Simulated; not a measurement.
## Data sheet: LiTaO$_{3}$ (DFT)

LiTaO3:
```yaml
crystal:
  lattice:
    - [2.56973, 1.48364, 4.59416]
    - [-2.56973, 1.48364, 4.59416]
    - [0.00000, -2.96727, 4.59416]
  atoms:
    - { symbol: Li, position: [0.71725, 0.71725, 0.71725] }
    - { symbol: Li, position: [0.21725, 0.21725, 0.21725] }
    - { symbol: Ta, position: [0.99986, 0.99986, 0.99986] }
    - { symbol: Ta, position: [0.49986, 0.49986, 0.49986] }
    - { symbol: O, position: [0.63649, 0.88134, 0.27396] }
    - { symbol: O, position: [0.88134, 0.27396, 0.63649] }
    - { symbol: O, position: [0.27396, 0.63649, 0.88134] }
    - { symbol: O, position: [0.13649, 0.77396, 0.38134] }
    - { symbol: O, position: [0.38134, 0.13649, 0.77396] }
    - { symbol: O, position: [0.77396, 0.38134, 0.13649] }
```

Space group R3c (No. 161); conventional cell a = b = 5.1395 Å, c = 13.7825 Å, α = β = 90.00°, γ = 120.00°.

Method: plane-wave PAW HSE06. The cell and atoms are relaxed at this level. Other levels are named where they apply.

### Cell and energy

```
Item                 Result
---------------  ----------
Volume per atom    10.51 Å³
Density          7.45 g/cm³
```

### Electronic structure

```
Item                                                                                   Value
----------------------------  --------------------------------------------------------------
Band gap                                               5.40 eV (smallest direct gap 5.43 eV)
Valence-band maximum                     off the standard path, at k = (0.146, 0.146, 0.177)
Conduction-band minimum                                                                 at Γ
Gap with spin–orbit coupling  5.29 eV (at the special points and the edges found without it)
```

### Mechanics

```
Property                              Value
----------------------------------  -------
Bulk modulus (Birch–Murnaghan fit)  125 GPa
Pressure derivative B′                  6.0
```

### Charges

```
Property                                                           Value
--------------------------------  --------------------------------------
Bader charges                     Li +0.90, Ta +3.10 to +3.11, O -1.34 e
```

Measured values beside these (the calculation is for a static lattice, so differences also hold thermal and zero-point effects unless the basis says static lattice):

| quantity | measured | HSE06 | basis and source |
|---|---|---|---|
| gap (eV) | 3.93 | 5.40 (5.29 with spin–orbit coupling) | experimental column, as cited; temperature not stated; as given in arXiv:1204.4024; the absorption edge of LiTaO3 crystals is usually reported higher |

The cell was relaxed with HSE06 under the symmetry of its start. No spin polarisation was allowed. The hybrid was solved on a coarse mesh, the path and, where they were found, the r²SCAN edge points; its band edges are the extreme levels among these. Scalar-relativistic: spin–orbit coupling is off unless named, which matters more the heavier the elements.

Potentials: the later of the program's two PAW sets.
